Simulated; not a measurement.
# SiP2 (singlet): correlated methods under varied settings at a displaced geometry (v2)

Aim: run SiP2 (singlet) at one geometry under a spread of methods and options, and see what each costs and gives.

Method: the settings change from run to run; program: unnamed code, Gaussian basis.

15 further runs of the same task are left out: 4 that didn't finish, 11 set aside as unsound or not needed. Runs told in other sessions of the task aren't counted.

## Step 1: What is computed

The geometry is a PBE0/def2-TZVP stationary point (not a proven minimum) with its atoms shifted at random (size 0.100 Å).

3 atoms, charge 0, spin multiplicity 1.

Atoms are counted from 1 here; the program's logs count them from 0.

Bond lengths: P1–P2 2.066 Å, P1–Si3 2.205 Å, P2–Si3 2.241 Å. Angles: P2–P1–Si3 63.2°, P1–P2–Si3 61.4°, P1–Si3–P2 55.4°.

## Step 2: CISD/STO-3G

Contents of in.yaml:

```yaml
crystal:
  periodic: [false, false, false]
  atoms:
    - {symbol: P, position_ang: [0.084252, -1.020672, 0.608092]}
    - {symbol: P, position_ang: [-0.080623, 1.038289, 0.619686]}
    - {symbol: Si, position_ang: [-0.004002, -0.019428, -1.354040]}
basis:
  gaussian: {orbitals: STO-3G, point_charges: [{charge: -0.50, position_ang: [4.581, 0.309, -0.573]}]}
correlation: {active_space: {ras: {orbitals: [7, 0, 5], electrons: 14, max_holes: 2, max_particles: 2}, fixed_orbitals: true}}
```

Command:

```bash
$ dft run in.yaml --threads 1 --pin off --events-out ev --progress --plain --max-ram 2393MiB
```

The program printed:

```text
Functional definition: HF
  name "HF"
  cite "Fock, Z. Phys. 61, 126 (1930) doi:10.1007/BF01340294"
  parent pbe
  exchange = exact_x
  correlation = 0
288 factors; integrals over basis functions are off by at most 1.4e-5 eV
mean field evaluation 1: about -26105.0097 eV, gradient 6.2e0 eV
mean field evaluation 2: about -26105.0351 eV, gradient 6.2e0 eV
mean field evaluation 4: about -26105.2304 eV, gradient 5.1e-1 eV
mean field evaluation 8: about -26105.2330 eV, gradient 1.5e-6 eV
mean field evaluation 16: about -26099.7335 eV, gradient 7.3e0 eV
mean field -26105.23295693 eV, -959.3496164046 hartree, gradient 2.1e-6 eV, S^2 0.000000; 2 other end points of the search recorded, 0 dependent functions left out
reference -26105.23295693 eV, -959.3496164046 hartree; 22, 22 occupied and 5, 5 virtual orbitals, 288 factors
state -26109.20224935 eV, -959.4954852106 hartree
Total energy: -26109.20224935 eV, -959.4954852106 hartree
```

Run time: 0.3 s. Hardware: 1 thread of Arm Neoverse V1, shared host.

From the report: 1,716 determinants.

## Step 3: NEVPT2(4,3)/cc-pVDZ

Contents of in.yaml:

```yaml
crystal:
  periodic: [false, false, false]
  atoms:
    - {symbol: P, position_ang: [0.084252, -1.020672, 0.608092]}
    - {symbol: P, position_ang: [-0.080623, 1.038289, 0.619686]}
    - {symbol: Si, position_ang: [-0.004002, -0.019428, -1.354040]}
basis:
  gaussian: {orbitals: cc-pVDZ}
correlation: {method: sc_nevpt2, electrons: valence, active_space: {window: {electrons: 4, orbitals: 3}}}
output: {forces: true}
```

Launched as before.

The program printed (excerpt; [...] marks lines left out):

```text
Functional definition: HF
  name "HF"
  cite "Fock, Z. Phys. 61, 126 (1930) doi:10.1007/BF01340294"
  parent pbe
[...]
570 factors; integrals over basis functions are off by at most 1.3e-3 eV
[...]
mean field -26405.58612759 eV, -970.3873918397 hartree, gradient 6.2e-6 eV, S^2 0.000000; 1 other end points of the search recorded, 0 dependent functions left out; unrestricted orbitals would lower it
reference -26405.58612759 eV, -970.3873918397 hartree; 22, 22 occupied and 32, 32 virtual orbitals, 570 factors
state -26406.12813509 eV, -970.4073102481 hartree
state -26406.12813509 eV, -970.4073102481 hartree; corrected -26413.77855073 eV, -970.6884578373 hartree
[...]
Total energy: -26413.77855073 eV, -970.6884578373 hartree
Atom 0 at     0.084252    -1.020672     0.608092 Å, force     0.074995    -0.906119     0.588308 eV/Å
Atom 1 at    -0.080623     1.038289     0.619686 Å, force    -0.051871     0.652358     0.093307 eV/Å
Atom 2 at    -0.004002    -0.019428    -1.354040 Å, force    -0.023124     0.253760    -0.681615 eV/Å
Dipole moment:     0.000028    -0.002482    -0.041548 e Å
```

Wall time 3.3 s (1 thread of Arm Neoverse V1, shared host).

From the report: 5 determinants; active occupations 1.99, 1.92, 0.09.

## Step 4: BCCD on RHF/cc-pVDZ

Contents of in.yaml:

```yaml
crystal:
  periodic: [false, false, false]
  atoms:
    - {symbol: P, position_ang: [0.084252, -1.020672, 0.608092]}
    - {symbol: P, position_ang: [-0.080623, 1.038289, 0.619686]}
    - {symbol: Si, position_ang: [-0.004002, -0.019428, -1.354040]}
basis:
  gaussian: {orbitals: cc-pVDZ, point_charges: [{charge: 0.50, position_ang: [3.600, 0.628, 0.881]}]}
magnetization: {spin_polarized: false}
correlation: {method: bccd, electrons: outside_noble_gas}
accuracy: high
scf: {lower_state_search: off}
```

Same command.

The program printed (excerpt; [...] marks lines left out):

```text
Functional definition: HF
  name "HF"
  cite "Fock, Z. Phys. 61, 126 (1930) doi:10.1007/BF01340294"
  parent pbe
[...]
1153 factors; integrals over basis functions are off by at most 3.3e-9 eV
[...]
mean field -26405.54929092 eV, -970.3860381172 hartree, gradient 1.2e-8 eV, S^2 0.000000; 0 other end points of the search recorded, 0 dependent functions left out
15 core orbitals not correlated: weight in the atoms' cores, before any rotation towards them, 1.000 or more for the frozen orbitals, at most 0.000 for the correlated occupied ones
reference -26405.54929092 eV, -970.3860381172 hartree; 7, 7 occupied and 32, 32 virtual orbitals, 1153 factors
second order -8.19430035 eV of doubles, -0.00000000 eV of singles
cycle   1  -8.52655496 eV  change   -3.3e-1 eV  update   1.0e-1
[...]
cycle  27  -8.91968925 eV  change  -4.7e-10 eV  update   1.2e-9
Total energy: -26414.46898017 eV, -970.7138306513 hartree
Checks for a lower state left out: stability, starts, cluster_reference, orbital_swaps, neighbouring_geometries, increment
```

Run time: 2.5 s. Hardware: 1 thread of Arm Neoverse V1, shared host.

From the report: correlation -8.9197 eV; largest double amplitude 0.11.

## Step 5: HF/cc-pVDZ

Contents of in.yaml:

```yaml
crystal:
  periodic: [false, false, false]
  atoms:
    - {symbol: P, position_ang: [0.084252, -1.020672, 0.608092]}
    - {symbol: P, position_ang: [-0.080623, 1.038289, 0.619686]}
    - {symbol: Si, position_ang: [-0.004002, -0.019428, -1.354040]}
basis:
  gaussian: {orbitals: cc-pVDZ, fitting: {mean_field: def2-universal-jkfit}}
magnetization: {spin_polarized: true, initial_magnetization: 0}
hamiltonian: {xc: hf}
accuracy: high
scf: {lower_state_search: full}
output: {forces: true, orbitals: {seedname: orbitals}}
```

Launched as before.

The program printed (excerpt; [...] marks lines left out):

```text
Functional definition: HF
  name "HF"
  cite "Fock, Z. Phys. 61, 126 (1930) doi:10.1007/BF01340294"
  parent pbe
[...]
384 factors; integrals over basis functions are off by at most 1.6e-2 eV
[...]
mean field -26405.58393337 eV, -970.3873112038 hartree, gradient 1.4e-8 eV, S^2 0.025902; 4 other end points of the search recorded, 0 dependent functions left out
[...]
reference -26405.58393337 eV, -970.3873112038 hartree; 22, 22 occupied and 32, 32 virtual orbitals, 384 factors
Total energy: -26405.58393337 eV, -970.3873112038 hartree
Atom 0 at     0.084252    -1.020672     0.608092 Å, force    -0.003400     0.059240     0.327703 eV/Å
Atom 1 at    -0.080623     1.038289     0.619686 Å, force     0.023694    -0.303284    -0.145835 eV/Å
Atom 2 at    -0.004002    -0.019428    -1.354040 Å, force    -0.020294     0.244044    -0.181869 eV/Å
Dipole moment:    -0.000113    -0.002474    -0.075722 e Å
```

It took 3.4 s on 1 thread of Arm Neoverse V1, shared host.

From the report: ⟨S²⟩ of the determinant 0.026 (pure singlet: 0.00).

## Step 6: NEVPT2(2,3)/STO-3G

Contents of in.yaml:

```yaml
crystal:
  periodic: [false, false, false]
  atoms:
    - {symbol: P, position_ang: [0.084252, -1.020672, 0.608092]}
    - {symbol: P, position_ang: [-0.080623, 1.038289, 0.619686]}
    - {symbol: Si, position_ang: [-0.004002, -0.019428, -1.354040]}
basis:
  gaussian: {orbitals: STO-3G}
correlation: {method: sc_nevpt2, electrons: valence, active_space: {window: {electrons: 2, orbitals: 3}}}
```

Same command.

The program printed:

```text
Functional definition: HF
  name "HF"
  cite "Fock, Z. Phys. 61, 126 (1930) doi:10.1007/BF01340294"
  parent pbe
  exchange = exact_x
  correlation = 0
288 factors; integrals over basis functions are off by at most 1.4e-5 eV
mean field evaluation 1: about -26104.9154 eV, gradient 6.0e0 eV
mean field evaluation 2: about -26104.9410 eV, gradient 6.0e0 eV
mean field evaluation 4: about -26105.1249 eV, gradient 5.1e-1 eV
mean field evaluation 8: about -26105.1275 eV, gradient 1.1e-6 eV
mean field evaluation 16: about -26098.9889 eV, gradient 1.1e-1 eV
mean field evaluation 32: about -26098.9800 eV, gradient 4.2e-1 eV
mean field -26105.12750743 eV, -959.3457412069 hartree, gradient 1.8e-6 eV, S^2 0.000000; 4 other end points of the search recorded, 0 dependent functions left out; unrestricted orbitals would lower it
reference -26105.12750743 eV, -959.3457412069 hartree; 22, 22 occupied and 5, 5 virtual orbitals, 288 factors
state -26106.21186367 eV, -959.3855905639 hartree
state -26106.21186367 eV, -959.3855905639 hartree; corrected -26109.09176379 eV, -959.4914249412 hartree
Total energy: -26109.09176379 eV, -959.4914249412 hartree
```

It took 1.1 s on 1 thread of Arm Neoverse V1, shared host.

From the report: 9 determinants; active occupations 1.82, 0.17, 0.00.

## Step 7: MP2 on RHF/def2-SVP

in.yaml: that of step 6 with these lines changed.

```diff
@@ -7,3 +7,5 @@
 basis:
-  gaussian: {orbitals: STO-3G}
-correlation: {method: sc_nevpt2, electrons: valence, active_space: {window: {electrons: 2, orbitals: 3}}}
+  gaussian: {orbitals: def2-SVP}
+magnetization: {spin_polarized: false}
+correlation: {method: mp2, electrons: all}
+scf: {lower_state_search: off}
```

The command is unchanged.

The program printed:

```text
Functional definition: HF
  name "HF"
  cite "Fock, Z. Phys. 61, 126 (1930) doi:10.1007/BF01340294"
  parent pbe
  exchange = exact_x
  correlation = 0
these checks for a lower state are left out or cut short: stability, starts, cluster_reference, orbital_swaps, neighbouring_geometries, increment
482 factors; integrals over basis functions are off by at most 1.5e-3 eV
mean field evaluation 1: about -26396.5874 eV, gradient 7.8e0 eV
mean field evaluation 2: about -26396.5900 eV, gradient 7.8e0 eV
mean field evaluation 4: about -26396.9786 eV, gradient 1.2e0 eV
mean field evaluation 8: about -26396.9892 eV, gradient 4.2e-3 eV
mean field -26396.98915009 eV, -970.0714587441 hartree, gradient 9.8e-6 eV, S^2 0.000000; 0 other end points of the search recorded, 0 dependent functions left out
reference -26396.98915009 eV, -970.0714587441 hartree; 22, 22 occupied and 32, 32 virtual orbitals, 482 factors
second order -8.79529157 eV of doubles, -0.00000000 eV of singles
Total energy: -26405.78444166 eV, -970.3946797476 hartree
Checks for a lower state left out: stability, starts, cluster_reference, orbital_swaps, neighbouring_geometries, increment
```

Wall time 0.27 s (1 thread of Arm Neoverse V1, shared host).

## Step 8: NEVPT2(4,4)/cc-pVDZ

Contents of in.yaml:

```yaml
crystal:
  periodic: [false, false, false]
  atoms:
    - {symbol: P, position_ang: [0.084252, -1.020672, 0.608092]}
    - {symbol: P, position_ang: [-0.080623, 1.038289, 0.619686]}
    - {symbol: Si, position_ang: [-0.004002, -0.019428, -1.354040]}
basis:
  gaussian: {orbitals: cc-pVDZ}
correlation: {method: sc_nevpt2, electrons: outside_noble_gas, active_space: {window: {electrons: 4, orbitals: 4}, states: [{multiplicity: 1, weights: [1, 0.5, 1, 1]}, {multiplicity: 3, weights: [1]}]}}
output: {forces: true}
```

Same command.

The program printed (excerpt; [...] marks lines left out):

```text
Functional definition: HF
  name "HF"
  cite "Fock, Z. Phys. 61, 126 (1930) doi:10.1007/BF01340294"
  parent pbe
[...]
1049 factors; integrals over basis functions are off by at most 2.0e-7 eV
[...]
mean field -26405.58621027 eV, -970.3873948782 hartree, gradient 6.2e-6 eV, S^2 0.000000; 1 other end points of the search recorded, 0 dependent functions left out; unrestricted orbitals would lower it
reference -26405.58621027 eV, -970.3873948782 hartree; 22, 22 occupied and 32, 32 virtual orbitals, 1049 factors
state -26405.56824083 eV, -970.3867345136 hartree
state -26403.32855231 eV, -970.3044274786 hartree
state -26402.66101543 eV, -970.2798959508 hartree
state -26401.85752910 eV, -970.2503683725 hartree
state -26405.56824083 eV, -970.3867345136 hartree; corrected -26414.02490203 eV, -970.6975110805 hartree
[...]
state -26404.24020124 eV, -970.3379299589 hartree; corrected -26412.22524691 eV, -970.6313749746 hartree
state -26405.56824083 eV, -970.3867345136 hartree; corrected -26414.02490203 eV, -970.6975110805 hartree
state -26403.32855231 eV, -970.3044274786 hartree; corrected -26411.96187434 eV, -970.6216962113 hartree
state -26402.66101543 eV, -970.2798959508 hartree; corrected -26411.35763607 eV, -970.5994908645 hartree
state -26401.85752910 eV, -970.2503683725 hartree; corrected -26411.31068160 eV, -970.5977653196 hartree
state -26403.96249995 eV, -970.3277246247 hartree; corrected -26412.37111372 eV, -970.6367354811 hartree
[...]
Total energy: -26412.23228236 eV, -970.6316335225 hartree
Atom 0 at     0.084252    -1.020672     0.608092 Å, force     0.164555    -2.005160     0.960265 eV/Å
Atom 1 at    -0.080623     1.038289     0.619686 Å, force    -0.137563     1.739725     0.435665 eV/Å
Atom 2 at    -0.004002    -0.019428    -1.354040 Å, force    -0.026992     0.265435    -1.395930 eV/Å
Dipole moment:     0.001087    -0.015918    -0.045783 e Å
```

Wall time 12 s (1 thread of Arm Neoverse V1, shared host).

From the report: 20 determinants; active occupations (of the averaged states) 1.76, 1.45, 0.55, 0.23.

## Step 9: CCSD on UHF/cc-pVDZ

Contents of in.yaml:

```yaml
crystal:
  periodic: [false, false, false]
  atoms:
    - {symbol: P, position_ang: [0.084252, -1.020672, 0.608092]}
    - {symbol: P, position_ang: [-0.080623, 1.038289, 0.619686]}
    - {symbol: Si, position_ang: [-0.004002, -0.019428, -1.354040]}
basis:
  gaussian: {orbitals: cc-pVDZ}
magnetization: {spin_polarized: true, initial_magnetization: 0}
correlation: {method: ccsd, electrons: valence}
```

Same command.

The program printed (excerpt; [...] marks lines left out):

```text
Functional definition: HF
  name "HF"
  cite "Fock, Z. Phys. 61, 126 (1930) doi:10.1007/BF01340294"
  parent pbe
[...]
570 factors; integrals over basis functions are off by at most 1.3e-3 eV
[...]
mean field -26405.58644455 eV, -970.3874034879 hartree, gradient 3.3e-7 eV, S^2 0.025893; 13 other end points of the search recorded, 0 dependent functions left out
determinant -26405.58644455 eV, -970.3874034879 hartree, with singles and doubles -26414.52384290 eV, -970.7158468194 hartree
determinant -26404.21409543 eV, -970.3369705878 hartree, with singles and doubles -26412.66987945 eV, -970.6477149191 hartree
determinant -26403.56594042 eV, -970.3131513306 hartree, with singles and doubles -26412.00348009 eV, -970.6232251944 hartree
determinant -26403.06024220 eV, -970.2945672638 hartree, with singles and doubles -26411.86389466 eV, -970.6180955245 hartree
determinant -26402.67264335 eV, -970.2803232690 hartree, with singles and doubles -26411.53790623 eV, -970.6061156706 hartree
determinant -26405.58612759 eV, -970.3873918397 hartree, with singles and doubles -26414.52526769 eV, -970.7158991792 hartree
determinant -26405.58644455 eV, -970.3874034879 hartree, with singles and doubles -26414.52399582 eV, -970.7158524390 hartree
determinant -26405.58612759 eV, -970.3873918397 hartree, with singles and doubles -26414.52486676 eV, -970.7158844452 hartree
[...]
15 core orbitals not correlated: weight in the atoms' cores, before any rotation towards them, 1.000 or more for the frozen orbitals, at most 0.000 for the correlated occupied ones
reference -26405.58612759 eV, -970.3873918397 hartree; 7, 7 occupied and 32, 32 virtual orbitals, 570 factors
second order -8.20129812 eV of doubles, -0.00000000 eV of singles
cycle   1  -8.93873747 eV  change    1.7e-6 eV  update   1.6e-6
Total energy: -26414.52486506 eV, -970.7158843828 hartree
```

Run time: 18 s. Hardware: 1 thread of Arm Neoverse V1, shared host.

From the report: ⟨S²⟩ of the determinant 0.000 (pure singlet: 0.00); correlation -8.9387 eV; T1 0.017; largest double amplitude 0.11.

## Step 10: MP2 on UHF/cc-pVDZ

in.yaml: that of step 9 with these lines changed.

```diff
@@ -7,4 +7,4 @@
 basis:
-  gaussian: {orbitals: cc-pVDZ}
+  gaussian: {orbitals: cc-pVDZ, point_charges: [{charge: 0.50, position_ang: [2.641, 0.506, -0.377]}]}
 magnetization: {spin_polarized: true, initial_magnetization: 0}
-correlation: {method: ccsd, electrons: valence}
+correlation: {method: mp2, electrons: valence}
```

Launched as before.

The program printed (excerpt; [...] marks lines left out):

```text
Functional definition: HF
  name "HF"
  cite "Fock, Z. Phys. 61, 126 (1930) doi:10.1007/BF01340294"
  parent pbe
[...]
570 factors; integrals over basis functions are off by at most 1.2e-3 eV
[...]
mean field -26405.50522758 eV, -970.3844188194 hartree, gradient 4.1e-6 eV, S^2 0.000000; 7 other end points of the search recorded, 0 dependent functions left out
15 core orbitals not correlated: weight in the atoms' cores, before any rotation towards them, 1.000 or more for the frozen orbitals, at most 0.000 for the correlated occupied ones
reference -26405.50522758 eV, -970.3844188194 hartree; 7, 7 occupied and 32, 32 virtual orbitals, 570 factors
second order -8.20215092 eV of doubles, -0.00000000 eV of singles
Total energy: -26413.70737850 eV, -970.6858423060 hartree
```

Wall time 2 s (1 thread of Arm Neoverse V1, shared host).

From the report: ⟨S²⟩ of the determinant 0.000 (pure singlet: 0.00).

## Step 11: The runs in one table

| level | correlated | functions | energy (eV) | time |
| --- | --- | --- | --- | --- |
| CISD/STO-3G (beside a point charge) | valence | 27 | -26109.2022 | 0.3 s |
| NEVPT2(4,3)/cc-pVDZ | valence | 54 | -26413.7786 | 3.3 s |
| BCCD on RHF/cc-pVDZ (beside a point charge) | outside noble gas | 54 | -26414.4690 | 2.5 s |
| HF/cc-pVDZ |  | 54 | -26405.5839 | 3.4 s |
| NEVPT2(2,3)/STO-3G | valence | 27 | -26109.0918 | 1.1 s |
| MP2 on RHF/def2-SVP | all | 54 | -26405.7844 | 0.27 s |
| NEVPT2(4,4)/cc-pVDZ (mean of several states) | outside noble gas | 54 | -26412.2323 | 12 s |
| CCSD on UHF/cc-pVDZ | valence | 54 | -26414.5249 | 18 s |
| MP2 on UHF/cc-pVDZ (beside a point charge) | valence | 54 | -26413.7074 | 2 s |

## Step 12: What came out

| quantity | value |
| --- | --- |
| runs | 9 |
| quickest | MP2 on RHF/def2-SVP, 0.27 s |
| slowest | CCSD on UHF/cc-pVDZ, 18 s |

In words: Total energies in different bases, with other cores or another treatment of relativity can't be set against each other. CCSD on UHF/cc-pVDZ took 65 times as long as MP2 on RHF/def2-SVP; the jobs differ in more than the method.
